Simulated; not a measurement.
**AlN: computed property card**

AlN:
```
AlN
1.0
    0.00000     2.18857     2.18857
    2.18857     0.00000     2.18857
    2.18857     2.18857     0.00000
Al N
1 1
Direct
  0.00000   0.00000   0.00000
  0.25000   0.25000   0.25000
```

Space group F-43m (No. 216), zinc blende; conventional cell a = b = c = 4.377 Å, α = β = γ = 90.00°.

Method: PBEsol in a plane-wave PAW code. The cell and atoms are relaxed at this level. Other levels are named where they apply.

Cell and energy:

```
Property                                                       Value
-----------------------------------------------------  -------------
Volume per atom                                             10.48 Å³
Density                                                   3.25 g/cm³
Formation energy from the elements (no fitted shifts)  -1.44 eV/atom
```

Electronic structure:

```
Item                                                                                              Value
--------------------------------------------  ---------------------------------------------------------
Band gap                                                                             3.19 eV (indirect)
Valence-band maximum                                                                               at Γ
Conduction-band minimum                                                     at X (3 equivalent valleys)
Smallest direct gap on the standard path                                                        4.06 eV
Electron effective mass                                          0.32, 0.32, 0.52 mₑ (principal values)
Hole effective mass, band 1 of 3 at the edge                      1.4 along [100], 4.3 along [111] (mₑ)
Hole effective mass, band 2 of 3 at the edge     1.4 along [100], 1.4 along [110], 4.3 along [111] (mₑ)
Hole effective mass, band 3 of 3 at the edge  0.31 along [100], 0.25 along [110], 0.24 along [111] (mₑ)
HSE06 gap on the PBEsol cell                                                                    4.55 eV
```

Mechanics:

```
Quantity                                                                                      Value
-----------------------------------------------------------  --------------------------------------
Bulk modulus (Birch–Murnaghan fit)                                                          200 GPa
Pressure derivative B′                                                                          3.9
Elastic constants (relaxed ions, GPa)                               C11 = 286, C12 = 158, C44 = 179
Mechanical stability                                         stable (all eigenvalues of C positive)
Hill bulk and shear moduli                                                          201 and 119 GPa
Young's modulus                                                                             298 GPa
Poisson's ratio                                                                                0.25
Debye temperature from the elastic constants                                                  914 K
Piezoelectric stress constants (proper, relaxed ions, C/m²)                  e14 = e25 = e36 = 0.58
```

Dielectric response:

```
Quantity                                                               Result
--------------------------------------------------------  -------------------
Electronic dielectric constant ε∞ (DFPT)                                 4.65
Static dielectric constant ε0 (ions relaxed, cell fixed)                 8.56
Born charges (a third of the trace)                       Al +2.55, N -2.55 e
```

Phonons:

```
Property                                                                   Value
--------------------------------------------------  ----------------------------
Highest zone-centre frequency (without LO–TO term)                      649 cm⁻¹
Zone-centre stability                                     no imaginary mode at Γ
Dynamical stability on the path                     stable (no imaginary branch)
Zero-point energy                                                  95.9 meV/atom
Vibrational entropy at 300 K                             10.5 J/(K·mol of atoms)
```

Measured values beside these (the calculation is for a static lattice, so differences also hold thermal and zero-point effects unless the basis says static lattice):

```tsv
quantity	measured	PBEsol	basis and source
gap (eV)	5.34	3.19; HSE06 4.55	temperature not stated; as given in Daiki Deguchi, Kazunori Sato, Hiori Kino et al., Japanese Journal of Applied Physics (2016), arXiv:1512.06930
```

The PBEsol relaxation kept the symmetry of its start. Signs of piezoelectric constants follow the polarity of the cell as given. The references are the lowest solids computed at this level, not always the standard phases (solids in place of the gases).

Potentials: the earlier of the program's two PAW sets. The files were generated under PBE; for other functionals the program regenerates the frozen cores, and for LDA and PBEsol the local potential too.
